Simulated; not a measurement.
# CHBSi (triplet): SPW92, PBE, r2SCAN, PBE0, B3LYP over vertical spin and charge gaps and displaced geometries, cc-pVDZ

How well do these functionals follow the top wave-function level for CHBSi (triplet) over vertical spin and charge gaps and displaced geometries?

The runs use an electronic-structure code, Gaussian basis; cc-pVDZ, all electrons in the functionals.

To be run: SPW92, PBE, r2SCAN, PBE0, B3LYP, at charge 0, triplet; charge 0, singlet; charge 0, quintet; charge 1, doublet; charge 1, quartet; displaced geometry v1; displaced geometry v2 (not every functional at every point).

18 further runs of the same task are left out: 5 that didn't finish, 13 set aside as unsound or not needed.

**1. The geometry**

The geometry is a PBE0/def2-TZVP stationary point (not a proven minimum).

4 atoms, charge 0, spin multiplicity 3.

Atoms are counted from 1 here; the program's logs count them from 0.

Bond lengths: C1–B2 1.396 Å, B2–Si3 1.912 Å, Si3–H4 1.520 Å. Angles: C1–B2–Si3 172.2°, B2–Si3–H4 92.7°.

No dispersion term is added. B3LYP takes the VWN-RPA correlation.

The geometry shown and the zero of energy belong to the point charge 0, triplet. The yardstick, UCCSD(T), and other wave-function levels (R restricted, U unrestricted, valence and pair active spaces) come from earlier runs.

**2. SPW92, charge 0, triplet**

Input file in.yaml:

```yaml
crystal:
  periodic: [false, false, false]
  atoms:
    - {symbol: C, position_ang: [0.000000, 0.013962, 2.143144]}
    - {symbol: B, position_ang: [0.000000, 0.080821, 0.748773]}
    - {symbol: Si, position_ang: [0.000000, -0.087981, -1.155894]}
    - {symbol: H, position_ang: [0.000000, 1.418282, -1.360996]}
basis:
  gaussian: {orbitals: cc-pVDZ}
magnetization: {spin_polarized: true, initial_magnetization: 2}
hamiltonian: {xc: {name: SPW92}}
```

Started as:

```bash
$ dft run in.yaml --threads 1 --pin off --events-out ev --progress --plain --max-ram 2393MiB
```

What it wrote (excerpt; [...] marks lines left out):

```text
Functional definition: SPW92
  name "SPW92"
  cite "Dirac, Proc. Camb. Phil. Soc. 26, 376 (1930) doi:10.1017/S0305004100016108"
  cite "Slater, Phys. Rev. 81, 385 (1951) doi:10.1103/PhysRev.81.385"
  cite "Perdew & Wang, Phys. Rev. B 45, 13244 (1992) doi:10.1103/PhysRevB.45.13244"
[...]
630 factors; their error is unknown
[...]
mean field -9550.11463757 eV, -350.9602396305 hartree, gradient 2.0e-5 eV, S^2 2.086666; 9 other end points of the search recorded, 0 dependent functions left out
reference -9550.11466325 eV, -350.9602405741 hartree; 14, 12 occupied and 37, 39 virtual orbitals, 630 factors
Total energy: -9550.11466325 eV, -350.9602405741 hartree
```

Wall time 2.6 s (1 thread of Arm Neoverse V2, shared host).

From the report: ⟨S²⟩ of the determinant 2.087 (pure triplet: 2.00).

**3. SPW92, charge 0, quintet**

Edit in.yaml of step 2 so:

```diff
@@ -9,3 +9,3 @@
   gaussian: {orbitals: cc-pVDZ}
-magnetization: {spin_polarized: true, initial_magnetization: 2}
+magnetization: {spin_polarized: true, initial_magnetization: 4}
 hamiltonian: {xc: {name: SPW92}}
```

The command is unchanged.

What it wrote (excerpt; [...] marks lines left out):

```text
Functional definition: SPW92
  name "SPW92"
  cite "Dirac, Proc. Camb. Phil. Soc. 26, 376 (1930) doi:10.1017/S0305004100016108"
  cite "Slater, Phys. Rev. 81, 385 (1951) doi:10.1103/PhysRev.81.385"
  cite "Perdew & Wang, Phys. Rev. B 45, 13244 (1992) doi:10.1103/PhysRevB.45.13244"
[...]
630 factors; their error is unknown
[...]
mean field -9548.76858555 eV, -350.9107731310 hartree, gradient 1.2e-5 eV, S^2 6.007819; 8 other end points of the search recorded, 0 dependent functions left out
reference -9548.76861135 eV, -350.9107740793 hartree; 15, 11 occupied and 36, 40 virtual orbitals, 630 factors
Total energy: -9548.76861135 eV, -350.9107740793 hartree
```

It took 2 s on 1 thread of Arm Neoverse V2, shared host.

From the report: ⟨S²⟩ of the determinant 6.008 (pure quintet: 6.00).

From charge 0, triplet: +31.0 kcal/mol.

**4. SPW92, displaced geometry v2**

Input file in.yaml:

```yaml
crystal:
  periodic: [false, false, false]
  atoms:
    - {symbol: C, position_ang: [0.082178, 0.026769, 2.138463]}
    - {symbol: B, position_ang: [-0.082696, 0.102002, 0.755686]}
    - {symbol: Si, position_ang: [-0.006076, -0.099224, -1.157161]}
    - {symbol: H, position_ang: [0.077033, 1.351769, -1.344049]}
basis:
  gaussian: {orbitals: cc-pVDZ}
magnetization: {spin_polarized: true, initial_magnetization: 2}
hamiltonian: {xc: {name: SPW92}}
```

Same command.

What it wrote (excerpt; [...] marks lines left out):

```text
Functional definition: SPW92
  name "SPW92"
  cite "Dirac, Proc. Camb. Phil. Soc. 26, 376 (1930) doi:10.1017/S0305004100016108"
  cite "Slater, Phys. Rev. 81, 385 (1951) doi:10.1103/PhysRev.81.385"
  cite "Perdew & Wang, Phys. Rev. B 45, 13244 (1992) doi:10.1103/PhysRevB.45.13244"
[...]
630 factors; their error is unknown
[...]
mean field -9550.05213174 eV, -350.9579425834 hartree, gradient 1.7e-5 eV, S^2 2.084655; 10 other end points of the search recorded, 0 dependent functions left out
reference -9550.05215755 eV, -350.9579435320 hartree; 14, 12 occupied and 37, 39 virtual orbitals, 630 factors
Total energy: -9550.05215755 eV, -350.9579435320 hartree
```

It took 1.4 s on 1 thread of Arm Neoverse V2, shared host.

From the report: ⟨S²⟩ of the determinant 2.085 (pure triplet: 2.00).

From charge 0, triplet: +1.4 kcal/mol.

**5. PBE, charge 0, triplet**

Input file in.yaml:

```yaml
crystal:
  periodic: [false, false, false]
  atoms:
    - {symbol: C, position_ang: [0.000000, 0.013962, 2.143144]}
    - {symbol: B, position_ang: [0.000000, 0.080821, 0.748773]}
    - {symbol: Si, position_ang: [0.000000, -0.087981, -1.155894]}
    - {symbol: H, position_ang: [0.000000, 1.418282, -1.360996]}
basis:
  gaussian: {orbitals: cc-pVDZ}
magnetization: {spin_polarized: true, initial_magnetization: 2}
hamiltonian: {xc: {name: PBE}}
output: {orbitals: {seedname: orbitals}}
```

The command is unchanged.

What it wrote (excerpt; [...] marks lines left out):

```text
Functional definition: PBE
  name "PBE"
  cite "Perdew, Burke & Ernzerhof, Phys. Rev. Lett. 77, 3865 (1996) doi:10.1103/PhysRevLett.77.3865"
  parent pbe
[...]
630 factors; their error is unknown
[...]
mean field -9593.07775307 eV, -352.5391050036 hartree, gradient 1.0e-5 eV, S^2 2.094067; 11 other end points of the search recorded, 0 dependent functions left out
reference -9593.07778095 eV, -352.5391060284 hartree; 14, 12 occupied and 37, 39 virtual orbitals, 630 factors
Total energy: -9593.07778095 eV, -352.5391060284 hartree
```

Wall time 7.5 s (1 thread of Arm Neoverse V2, shared host).

From the report: ⟨S²⟩ of the determinant 2.094 (pure triplet: 2.00).

**6. PBE, charge 0, singlet**

Edit in.yaml of step 5 so:

```diff
@@ -9,3 +9,3 @@
   gaussian: {orbitals: cc-pVDZ}
-magnetization: {spin_polarized: true, initial_magnetization: 2}
+magnetization: {spin_polarized: true, initial_magnetization: 0}
 hamiltonian: {xc: {name: PBE}}
```

Launched as before.

What it wrote (excerpt; [...] marks lines left out):

```text
Functional definition: PBE
  name "PBE"
  cite "Perdew, Burke & Ernzerhof, Phys. Rev. Lett. 77, 3865 (1996) doi:10.1103/PhysRevLett.77.3865"
  parent pbe
[...]
630 factors; their error is unknown
[...]
mean field -9592.92976462 eV, -352.5336665286 hartree, gradient 1.3e-5 eV, S^2 0.888952; 17 other end points of the search recorded, 0 dependent functions left out
reference -9592.92979195 eV, -352.5336675329 hartree; 13, 13 occupied and 38, 38 virtual orbitals, 630 factors
Total energy: -9592.92979195 eV, -352.5336675329 hartree
```

It took 10 s on 1 thread of Arm Neoverse V2, shared host.

From the report: ⟨S²⟩ of the determinant 0.889 (pure singlet: 0.00). The determinant is far from a pure spin state, so its energy mixes those of several spin states (harmless only where they are near-degenerate, as at dissociation).

From charge 0, triplet: +3.4 kcal/mol.

**7. PBE, charge 0, quintet**

Edit in.yaml of step 6 so:

```diff
@@ -9,3 +9,3 @@
   gaussian: {orbitals: cc-pVDZ}
-magnetization: {spin_polarized: true, initial_magnetization: 0}
+magnetization: {spin_polarized: true, initial_magnetization: 4}
 hamiltonian: {xc: {name: PBE}}
```

Same command.

What it wrote (excerpt; [...] marks lines left out):

```text
Functional definition: PBE
  name "PBE"
  cite "Perdew, Burke & Ernzerhof, Phys. Rev. Lett. 77, 3865 (1996) doi:10.1103/PhysRevLett.77.3865"
  parent pbe
[...]
630 factors; their error is unknown
[...]
mean field -9591.87675570 eV, -352.4949691642 hartree, gradient 1.7e-5 eV, S^2 6.009716; 8 other end points of the search recorded, 0 dependent functions left out
reference -9591.87678562 eV, -352.4949702641 hartree; 15, 11 occupied and 36, 40 virtual orbitals, 630 factors
Total energy: -9591.87678562 eV, -352.4949702641 hartree
```

It took 4.5 s on 1 thread of Arm Neoverse V2, shared host.

From the report: ⟨S²⟩ of the determinant 6.010 (pure quintet: 6.00).

From charge 0, triplet: +27.7 kcal/mol.

**8. PBE, charge 1, doublet**

Edit in.yaml of step 7 so:

```diff
@@ -9,3 +9,4 @@
   gaussian: {orbitals: cc-pVDZ}
-magnetization: {spin_polarized: true, initial_magnetization: 4}
+total_charge: 1
+magnetization: {spin_polarized: true, initial_magnetization: 1}
 hamiltonian: {xc: {name: PBE}}
```

Launched as before.

What it wrote (excerpt; [...] marks lines left out):

```text
Functional definition: PBE
  name "PBE"
  cite "Perdew, Burke & Ernzerhof, Phys. Rev. Lett. 77, 3865 (1996) doi:10.1103/PhysRevLett.77.3865"
  parent pbe
[...]
630 factors; their error is unknown
[...]
mean field -9583.94465191 eV, -352.2034697265 hartree, gradient 3.0e-5 eV, S^2 1.765314; 11 other end points of the search recorded, 0 dependent functions left out
reference -9583.94468221 eV, -352.2034708402 hartree; 13, 12 occupied and 38, 39 virtual orbitals, 630 factors
Total energy: -9583.94468221 eV, -352.2034708402 hartree
```

Wall time 12 s (1 thread of Arm Neoverse V2, shared host).

From the report: ⟨S²⟩ of the determinant 1.765 (pure doublet: 0.75). The determinant is far from a pure spin state, so its energy mixes those of several spin states (harmless only where they are near-degenerate, as at dissociation).

From charge 0, triplet: +210.6 kcal/mol.

**9. PBE, charge 1, quartet**

Edit in.yaml of step 8 so:

```diff
@@ -10,3 +10,3 @@
 total_charge: 1
-magnetization: {spin_polarized: true, initial_magnetization: 1}
+magnetization: {spin_polarized: true, initial_magnetization: 3}
 hamiltonian: {xc: {name: PBE}}
```

The command is unchanged.

What it wrote (excerpt; [...] marks lines left out):

```text
Functional definition: PBE
  name "PBE"
  cite "Perdew, Burke & Ernzerhof, Phys. Rev. Lett. 77, 3865 (1996) doi:10.1103/PhysRevLett.77.3865"
  parent pbe
[...]
630 factors; their error is unknown
[...]
mean field -9583.87550684 eV, -352.2009286924 hartree, gradient 3.4e-6 eV, S^2 3.788081; 13 other end points of the search recorded, 0 dependent functions left out
reference -9583.87553771 eV, -352.2009298268 hartree; 14, 11 occupied and 37, 40 virtual orbitals, 630 factors
Total energy: -9583.87553771 eV, -352.2009298268 hartree
```

It took 8 s on 1 thread of Arm Neoverse V2, shared host.

From the report: ⟨S²⟩ of the determinant 3.788 (pure quartet: 3.75).

From charge 0, triplet: +212.2 kcal/mol.

**10. PBE, displaced geometry v1**

Input file in.yaml:

```yaml
crystal:
  periodic: [false, false, false]
  atoms:
    - {symbol: C, position_ang: [-0.024243, -0.005648, 2.175019]}
    - {symbol: B, position_ang: [-0.025077, 0.045068, 0.769495]}
    - {symbol: Si, position_ang: [0.022887, -0.064424, -1.177785]}
    - {symbol: H, position_ang: [-0.079889, 1.379025, -1.353085]}
basis:
  gaussian: {orbitals: cc-pVDZ}
magnetization: {spin_polarized: true, initial_magnetization: 2}
hamiltonian: {xc: {name: PBE}}
output: {orbitals: {seedname: orbitals}}
```

Same command.

What it wrote (excerpt; [...] marks lines left out):

```text
Functional definition: PBE
  name "PBE"
  cite "Perdew, Burke & Ernzerhof, Phys. Rev. Lett. 77, 3865 (1996) doi:10.1103/PhysRevLett.77.3865"
  parent pbe
[...]
630 factors; their error is unknown
[...]
mean field -9593.02423912 eV, -352.5371384024 hartree, gradient 1.3e-5 eV, S^2 2.098468; 10 other end points of the search recorded, 0 dependent functions left out
reference -9593.02426697 eV, -352.5371394256 hartree; 14, 12 occupied and 37, 39 virtual orbitals, 630 factors
Total energy: -9593.02426697 eV, -352.5371394256 hartree
```

Wall time 3.1 s (1 thread of Arm Neoverse V2, shared host).

From the report: ⟨S²⟩ of the determinant 2.098 (pure triplet: 2.00).

From charge 0, triplet: +1.2 kcal/mol.

**11. PBE, displaced geometry v2**

Input file in.yaml:

```yaml
crystal:
  periodic: [false, false, false]
  atoms:
    - {symbol: C, position_ang: [0.082178, 0.026769, 2.138463]}
    - {symbol: B, position_ang: [-0.082696, 0.102002, 0.755686]}
    - {symbol: Si, position_ang: [-0.006076, -0.099224, -1.157161]}
    - {symbol: H, position_ang: [0.077033, 1.351769, -1.344049]}
basis:
  gaussian: {orbitals: cc-pVDZ}
magnetization: {spin_polarized: true, initial_magnetization: 2}
hamiltonian: {xc: {name: PBE}}
output: {orbitals: {seedname: orbitals}}
```

The command is unchanged.

What it wrote (excerpt; [...] marks lines left out):

```text
Functional definition: PBE
  name "PBE"
  cite "Perdew, Burke & Ernzerhof, Phys. Rev. Lett. 77, 3865 (1996) doi:10.1103/PhysRevLett.77.3865"
  parent pbe
[...]
630 factors; their error is unknown
[...]
mean field -9593.01906357 eV, -352.5369482042 hartree, gradient 4.5e-6 eV, S^2 2.090660; 10 other end points of the search recorded, 0 dependent functions left out
reference -9593.01909160 eV, -352.5369492342 hartree; 14, 12 occupied and 37, 39 virtual orbitals, 630 factors
Total energy: -9593.01909160 eV, -352.5369492342 hartree
```

Wall time 3 s (1 thread of Arm Neoverse V2, shared host).

From the report: ⟨S²⟩ of the determinant 2.091 (pure triplet: 2.00).

From charge 0, triplet: +1.4 kcal/mol.

**12. r2SCAN, charge 0, triplet**

Input file in.yaml:

```yaml
crystal:
  periodic: [false, false, false]
  atoms:
    - {symbol: C, position_ang: [0.000000, 0.013962, 2.143144]}
    - {symbol: B, position_ang: [0.000000, 0.080821, 0.748773]}
    - {symbol: Si, position_ang: [0.000000, -0.087981, -1.155894]}
    - {symbol: H, position_ang: [0.000000, 1.418282, -1.360996]}
basis:
  gaussian: {orbitals: cc-pVDZ}
magnetization: {spin_polarized: true, initial_magnetization: 2}
hamiltonian: {xc: {name: r2SCAN}}
```

Same command.

What it wrote (excerpt; [...] marks lines left out):

```text
Functional definition: r2SCAN
  name "r2SCAN"
  cite "Furness, Kaplan, Ning, Perdew & Sun, J. Phys. Chem. Lett. 11, 8208 (2020) doi:10.1021/acs.jpclett.0c02405"
  cite "Furness, Kaplan, Ning, Perdew & Sun, J. Phys. Chem. Lett. 11, 9248 (2020) doi:10.1021/acs.jpclett.0c03077"
  parent r2scan
[...]
630 factors; their error is unknown
[...]
mean field -9597.79401809 eV, -352.7124245463 hartree, gradient 1.5e-5 eV, S^2 2.244806; 9 other end points of the search recorded, 0 dependent functions left out
reference -9597.79402710 eV, -352.7124248774 hartree; 14, 12 occupied and 37, 39 virtual orbitals, 630 factors
Total energy: -9597.79402710 eV, -352.7124248774 hartree
```

Run time: 15 s. Hardware: 1 thread of Arm Neoverse V2, shared host.

From the report: ⟨S²⟩ of the determinant 2.245 (pure triplet: 2.00).

**13. r2SCAN, charge 0, singlet**

Edit in.yaml of step 12 so:

```diff
@@ -9,3 +9,4 @@
   gaussian: {orbitals: cc-pVDZ}
-magnetization: {spin_polarized: true, initial_magnetization: 2}
+magnetization: {spin_polarized: true, initial_magnetization: 0}
 hamiltonian: {xc: {name: r2SCAN}}
+output: {forces: true}
```

The command is unchanged.

What it wrote:

```text
Functional definition: r2SCAN
  name "r2SCAN"
  cite "Furness, Kaplan, Ning, Perdew & Sun, J. Phys. Chem. Lett. 11, 8208 (2020) doi:10.1021/acs.jpclett.0c02405"
  cite "Furness, Kaplan, Ning, Perdew & Sun, J. Phys. Chem. Lett. 11, 9248 (2020) doi:10.1021/acs.jpclett.0c03077"
  parent r2scan
  parameter k0 = 0.174
  parameter k1 = 0.065
  parameter a1 = 4.9479
  exchange = r2scan_x(k0 = k0, k1 = k1, a1 = a1)
  correlation = r2scan_c
630 factors; their error is unknown
mean field evaluation 1: about -9572.9047 eV, gradient 4.9e1 eV
mean field evaluation 2: about -9335.3636 eV, gradient 1.3e2 eV
mean field evaluation 4: about -9594.0401 eV, gradient 2.0e1 eV
mean field evaluation 8: about -9596.8938 eV, gradient 1.8e0 eV
mean field evaluation 16: about -9596.9103 eV, gradient 1.6e-3 eV
mean field evaluation 32: about -9597.5228 eV, gradient 4.5e-2 eV
mean field evaluation 64: about -9597.4070 eV, gradient 3.2e0 eV
mean field evaluation 96: about -9596.1444 eV, gradient 8.0e0 eV
mean field evaluation 128: about -9597.0266 eV, gradient 1.6e-2 eV
mean field evaluation 160: about -9597.5152 eV, gradient 1.8e-1 eV
mean field evaluation 192: about -9597.4958 eV, gradient 1.7e0 eV
mean field -9597.52216252 eV, -352.7024340384 hartree, gradient 4.9e-7 eV, S^2 0.930658; 16 other end points of the search recorded, 0 dependent functions left out
the calculation of the forces begins
reference -9597.52217141 eV, -352.7024343651 hartree; 13, 13 occupied and 38, 38 virtual orbitals, 630 factors
Total energy: -9597.52217141 eV, -352.7024343651 hartree
Atom 0 at     0.000000     0.013962     2.143144 Å, force     0.000000    -0.053834     1.902363 eV/Å
Atom 1 at     0.000000     0.080821     0.748773 Å, force    -0.000000    -0.182838    -2.154536 eV/Å
Atom 2 at     0.000000    -0.087981    -1.155894 Å, force     0.000000     0.126590     0.503567 eV/Å
Atom 3 at     0.000000     1.418282    -1.360996 Å, force    -0.000000     0.110082    -0.251394 eV/Å
Dipole moment:    -0.000000     0.026468    -0.432238 e Å
```

Wall time 27 s (1 thread of Arm Neoverse V2, shared host).

From the report: ⟨S²⟩ of the determinant 0.931 (pure singlet: 0.00). The determinant is far from a pure spin state, so its energy mixes those of several spin states (harmless only where they are near-degenerate, as at dissociation).

From charge 0, triplet: +6.3 kcal/mol.

**14. r2SCAN, charge 0, quintet**

Edit in.yaml of step 13 so:

```diff
@@ -9,3 +9,3 @@
   gaussian: {orbitals: cc-pVDZ}
-magnetization: {spin_polarized: true, initial_magnetization: 0}
+magnetization: {spin_polarized: true, initial_magnetization: 4}
 hamiltonian: {xc: {name: r2SCAN}}
```

Same command.

What it wrote:

```text
Functional definition: r2SCAN
  name "r2SCAN"
  cite "Furness, Kaplan, Ning, Perdew & Sun, J. Phys. Chem. Lett. 11, 8208 (2020) doi:10.1021/acs.jpclett.0c02405"
  cite "Furness, Kaplan, Ning, Perdew & Sun, J. Phys. Chem. Lett. 11, 9248 (2020) doi:10.1021/acs.jpclett.0c03077"
  parent r2scan
  parameter k0 = 0.174
  parameter k1 = 0.065
  parameter a1 = 4.9479
  exchange = r2scan_x(k0 = k0, k1 = k1, a1 = a1)
  correlation = r2scan_c
630 factors; their error is unknown
mean field evaluation 1: about -9592.9649 eV, gradient 2.1e1 eV
mean field evaluation 2: about -9568.1777 eV, gradient 5.3e1 eV
mean field evaluation 4: about -9595.8553 eV, gradient 1.1e1 eV
mean field evaluation 8: about -9596.7925 eV, gradient 6.4e-1 eV
mean field evaluation 16: about -9596.7870 eV, gradient 7.1e-3 eV
mean field evaluation 32: about -9596.7870 eV, gradient 8.4e-6 eV
mean field evaluation 64: about -9596.7870 eV, gradient 1.1e-5 eV
mean field -9596.78701329 eV, -352.6754178026 hartree, gradient 8.4e-6 eV, S^2 6.043543; 8 other end points of the search recorded, 0 dependent functions left out
the calculation of the forces begins
reference -9596.78702265 eV, -352.6754181464 hartree; 15, 11 occupied and 36, 40 virtual orbitals, 630 factors
Total energy: -9596.78702265 eV, -352.6754181464 hartree
Atom 0 at     0.000000     0.013962     2.143144 Å, force    -0.000000    -0.110693     2.462544 eV/Å
Atom 1 at     0.000000     0.080821     0.748773 Å, force     0.000000    -0.343353    -1.830792 eV/Å
Atom 2 at     0.000000    -0.087981    -1.155894 Å, force     0.000000     0.571188    -0.009600 eV/Å
Atom 3 at     0.000000     1.418282    -1.360996 Å, force    -0.000000    -0.117142    -0.622152 eV/Å
Dipole moment:    -0.000000     0.021065    -0.058010 e Å
```

It took 14 s on 1 thread of Arm Neoverse V2, shared host.

From the report: ⟨S²⟩ of the determinant 6.044 (pure quintet: 6.00).

From charge 0, triplet: +23.2 kcal/mol.

**15. r2SCAN, charge 1, doublet**

Edit in.yaml of step 14 so:

```diff
@@ -9,4 +9,4 @@
   gaussian: {orbitals: cc-pVDZ}
-magnetization: {spin_polarized: true, initial_magnetization: 4}
+total_charge: 1
+magnetization: {spin_polarized: true, initial_magnetization: 1}
 hamiltonian: {xc: {name: r2SCAN}}
-output: {forces: true}
```

Same command.

What it wrote (excerpt; [...] marks lines left out):

```text
Functional definition: r2SCAN
  name "r2SCAN"
  cite "Furness, Kaplan, Ning, Perdew & Sun, J. Phys. Chem. Lett. 11, 8208 (2020) doi:10.1021/acs.jpclett.0c02405"
  cite "Furness, Kaplan, Ning, Perdew & Sun, J. Phys. Chem. Lett. 11, 9248 (2020) doi:10.1021/acs.jpclett.0c03077"
  parent r2scan
[...]
630 factors; their error is unknown
[...]
mean field -9588.80649323 eV, -352.3821390996 hartree, gradient 1.2e-5 eV, S^2 2.055692; 10 other end points of the search recorded, 0 dependent functions left out
reference -9588.80650319 eV, -352.3821394659 hartree; 13, 12 occupied and 38, 39 virtual orbitals, 630 factors
Total energy: -9588.80650319 eV, -352.3821394659 hartree
```

Wall time 25 s (1 thread of Arm Neoverse V2, shared host).

From the report: ⟨S²⟩ of the determinant 2.056 (pure doublet: 0.75). The determinant is far from a pure spin state, so its energy mixes those of several spin states (harmless only where they are near-degenerate, as at dissociation).

From charge 0, triplet: +207.3 kcal/mol.

**16. r2SCAN, charge 1, quartet**

Edit in.yaml of step 15 so:

```diff
@@ -10,3 +10,3 @@
 total_charge: 1
-magnetization: {spin_polarized: true, initial_magnetization: 1}
+magnetization: {spin_polarized: true, initial_magnetization: 3}
 hamiltonian: {xc: {name: r2SCAN}}
```

Same command.

What it wrote (excerpt; [...] marks lines left out):

```text
Functional definition: r2SCAN
  name "r2SCAN"
  cite "Furness, Kaplan, Ning, Perdew & Sun, J. Phys. Chem. Lett. 11, 8208 (2020) doi:10.1021/acs.jpclett.0c02405"
  cite "Furness, Kaplan, Ning, Perdew & Sun, J. Phys. Chem. Lett. 11, 9248 (2020) doi:10.1021/acs.jpclett.0c03077"
  parent r2scan
[...]
630 factors; their error is unknown
[...]
mean field -9588.70074323 eV, -352.3782528590 hartree, gradient 1.6e-5 eV, S^2 3.985551; 10 other end points of the search recorded, 0 dependent functions left out
reference -9588.70075296 eV, -352.3782532164 hartree; 14, 11 occupied and 37, 40 virtual orbitals, 630 factors
Total energy: -9588.70075296 eV, -352.3782532164 hartree
```

Run time: 12 s. Hardware: 1 thread of Arm Neoverse V2, shared host.

From the report: ⟨S²⟩ of the determinant 3.986 (pure quartet: 3.75).

From charge 0, triplet: +209.7 kcal/mol.

[end of part 1 of 3]
